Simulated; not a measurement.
With PBE (plane waves, PAW), NiSb in the NiAs type structure (P6_3/mmc) relaxes to a = 3.974 Å, c = 5.160 Å. Against the elements it lies at -25 kJ/mol of atoms, with no fitted shifts.

Electronic character: metallic (no gap).

Measured, for comparison: ΔH_f (eV/atom) -0.34 [room temperature; 298 K; sources disagree; as given in Yubo Zhang, Daniil A. Kitchaev, Julia Yang et al., npj Computational Materials (2018), doi:10.1038/s41524-018-0065-z] against -0.26. The calculation is for a static lattice.

Symmetry was held in the PBE relaxation. No spin polarisation was allowed. The references are the lowest solids computed at this level, not always the standard phases. Scalar-relativistic: spin–orbit coupling is off unless named, which matters more the heavier the elements.

Potentials: the later of the program's two PAW sets.
